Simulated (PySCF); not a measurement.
**C₂H₂F₂: electronic structure in real space**

For C₂H₂F₂, the scripts below analyse its density (charges, bond critical points, surface potential), see where an electron leaves and enters and measure its response to a uniform field.

Computed with PySCF 2.14.0. Level: levels as typed in each script, gas phase, geometry from GFN2-xTB.

## 1. Starting geometry

SMILES `FC(F)=C`, 6 atoms, charge 0, spin multiplicity 1.

Bond lengths: F1–C2 1.326 Å, C2–F3 1.326 Å, C2–C4 1.312 Å, C4–H5 1.071 Å, C4–H6 1.073 Å. Angles: F1–C2–F3 109.3°, F1–C2–C4 125.3°, F3–C2–C4 125.4°, C2–C4–H5 120.4°, C2–C4–H6 120.3°, H5–C4–H6 119.2°.

Geometry (Å):

```
F    -0.69609   -1.08214    0.00000
C     0.06986    0.00016    0.00000
F    -0.69929    1.08045    0.00000
C     1.38185    0.00136    0.00000
H     1.92545   -0.92199    0.00000
H     1.92272    0.92804    0.00000
```

## 2. Density, bond paths and surface potential (PBE/def2-tzvp)

Input file input.py:

```python
import numpy as np
from pyscf import gto, scf, dft
from pyscf.scf import atom_ks, atom_hf
from scipy.linalg import block_diag

def solve(mol, dm0=None, hcore=None):
    mf = (dft.UKS if mol.spin else dft.RKS)(mol, xc='pbe')
    mf.grids.level = 3
    mf = mf.density_fit(auxbasis='def2-universal-jkfit')
    mf.conv_tol, mf.max_cycle = 1e-8, 80
    if hcore is not None:
        mf.get_hcore = lambda *args: hcore
    mf.kernel(dm0)
    if not mf.converged:
        mf = mf.newton().run(mf.mo_coeff, mf.mo_occ, max_cycle=30)
    assert mf.converged, 'SCF not converged'
    return mf

mol = gto.M(atom='''
F     -0.69609    -1.08214     0.00000
C      0.06986     0.00016     0.00000
F     -0.69929     1.08045     0.00000
C      1.38185     0.00136     0.00000
H      1.92545    -0.92199     0.00000
H      1.92272     0.92804     0.00000
''', basis='def2-tzvp', charge=0, spin=0, verbose=4)
mf = solve(mol)
mf.analyze()
# spherically averaged free atoms, for the promolecule
atm = atom_ks.get_atm_nrks(mol, xc='pbe')
pro = block_diag(*[(atm[a[0]][2] * atm[a[0]][3]) @ atm[a[0]][2].T for a in mol._atom])
np.savez('result.npz', e=mf.e_tot, c=mf.mo_coeff, occ=mf.mo_occ, eps=mf.mo_energy, pro=pro, dip=mf.dip_moment(verbose=0), s2=mf.spin_square()[0])
```

Launch:

```sh
OMP_NUM_THREADS=1 python input.py
```

## 4. Removing and adding an electron (PBE/def2-tzvp)

Input file input.py:

```python
import numpy as np
from pyscf import gto, scf, dft
from pyscf.scf import atom_ks, atom_hf
from scipy.linalg import block_diag

def solve(mol, dm0=None, hcore=None):
    mf = (dft.UKS if mol.spin else dft.RKS)(mol, xc='pbe')
    mf.grids.level = 3
    mf = mf.density_fit(auxbasis='def2-universal-jkfit')
    mf.conv_tol, mf.max_cycle = 1e-8, 80
    if hcore is not None:
        mf.get_hcore = lambda *args: hcore
    mf.kernel(dm0)
    if not mf.converged:
        mf = mf.newton().run(mf.mo_coeff, mf.mo_occ, max_cycle=30)
    assert mf.converged, 'SCF not converged'
    return mf

mol = gto.M(atom='''
F     -0.69609    -1.08214     0.00000
C      0.06986     0.00016     0.00000
F     -0.69929     1.08045     0.00000
C      1.38185     0.00136     0.00000
H      1.92545    -0.92199     0.00000
H      1.92272     0.92804     0.00000
''', basis='def2-tzvp', charge=0, spin=0, verbose=4)
mf = solve(mol)
out = dict(e0=mf.e_tot, dm0=mf.make_rdm1(), c=mf.mo_coeff, occ=mf.mo_occ, eps=mf.mo_energy)
for name, dq, spin in [('cation', 1, 1)]:
    ion = mol.copy().set(charge=mol.charge + dq, spin=spin).build()
    mi = solve(ion)
    if spin and dq > 0 and mol.nao < 130:
        c, _, stable, _ = mi.stability(return_status=True)
        if not stable:
            mi = solve(ion, mi.make_rdm1(c, mi.mo_occ))
    print(name, 'vertical energy change / eV', (mi.e_tot - mf.e_tot) * 27.211386)
    out.update({'e_' + name: mi.e_tot, 'dm_' + name: mi.make_rdm1(), 's2_' + name: mi.spin_square()[0], 'eps_' + name: mi.mo_energy, 'occ_' + name: mi.mo_occ})
# spherically averaged free atoms, for the promolecule
atm = atom_ks.get_atm_nrks(mol, xc='pbe')
pro = block_diag(*[(atm[a[0]][2] * atm[a[0]][3]) @ atm[a[0]][2].T for a in mol._atom])
np.savez('result.npz', pro=pro, **out)
```

## 6. Response to an electric field (PBE/def2-tzvp)

Input file input.py:

```python
import numpy as np
from pyscf import gto, scf, dft
from pyscf.scf import atom_ks, atom_hf
from scipy.linalg import block_diag

def solve(mol, dm0=None, hcore=None):
    mf = (dft.UKS if mol.spin else dft.RKS)(mol, xc='pbe')
    mf.grids.level = 3
    mf = mf.density_fit(auxbasis='def2-universal-jkfit')
    mf.conv_tol, mf.max_cycle = 1e-8, 80
    if hcore is not None:
        mf.get_hcore = lambda *args: hcore
    mf.kernel(dm0)
    if not mf.converged:
        mf = mf.newton().run(mf.mo_coeff, mf.mo_occ, max_cycle=30)
    assert mf.converged, 'SCF not converged'
    return mf

mol = gto.M(atom='''
F     -0.69609    -1.08214     0.00000
C      0.06986     0.00016     0.00000
F     -0.69929     1.08045     0.00000
C      1.38185     0.00136     0.00000
H      1.92545    -0.92199     0.00000
H      1.92272     0.92804     0.00000
''', basis='def2-tzvp', charge=0, spin=0, verbose=4)
field = np.array([0.004, 0.0, 0.0])  # atomic units
mol.set_common_orig(mol.atom_charges() @ mol.atom_coords() / mol.atom_charges().sum())
mf = solve(mol)
out = dict(dm0=mf.make_rdm1(), d0=mf.dip_moment(unit='AU'), e0=mf.e_tot)
for name, sign in (('p', 1), ('m', -1)):
    h = mf.get_hcore() + sign * np.einsum('x,xij->ij', field, mol.intor('int1e_r'))
    mi = solve(mol, mf.make_rdm1(), h)
    out.update({'dm' + name: mi.make_rdm1(), 'd' + name: mi.dip_moment(unit='AU'), 'e' + name: mi.e_tot})
# spherically averaged free atoms, for the promolecule
atm = atom_ks.get_atm_nrks(mol, xc='pbe')
pro = block_diag(*[(atm[a[0]][2] * atm[a[0]][3]) @ atm[a[0]][2].T for a in mol._atom])
np.savez('result.npz', pro=pro, **out)
```

(Steps that only read results are left out.)

Before running it: what results should come out? Wanted: dipole moment; HOMO, LUMO; vertical ionisation energy; polarisability along the field.

As calculated:

| quantity | value |
| --- | --- |
| dipole moment (PBE/def2-tzvp) | 1.12 D |
| HOMO, LUMO (PBE/def2-tzvp) | -6.52, -0.59 eV |
| vertical ionisation energy (PBE/def2-tzvp) | 10.37 eV |
| polarisability along the field (PBE/def2-tzvp) | 34.9 bohr³ |

What this shows: At PBE/def2-tzvp: The highest Hirshfeld charge is on C2 (+0.16 e), the lowest on C4 (−0.15 e). Measured dipole moment of C2H2F2: 1.389 D (NIST CCCBDB Release 22 (SRD 101), experimental dipoles). This calculation gives 1.12 D (-0.27 D). The geometry is from GFN2-xTB, and vibration is left out. The ionisation energy from two SCF runs, 10.37 eV, lies 3.8 eV above −ε(HOMO) = 6.52 eV of the same level, PBE/def2-tzvp, since self-interaction lifts this functional's HOMO. All values hold at the given geometry, in the gas phase.

**Sources of the measured values.**

From NIST CCCBDB Release 22 (SRD 101), experimental dipoles, for the gas of C2H2F2: dipole moment 1.389 D.

Timing: 3 timed runs behind this (inputs of 6 atoms) took 10 to 24 s of wall time each, on one thread of Intel Xeon Platinum 8488C (Sapphire Rapids). The hosts were shared with other jobs, which can slow a run.
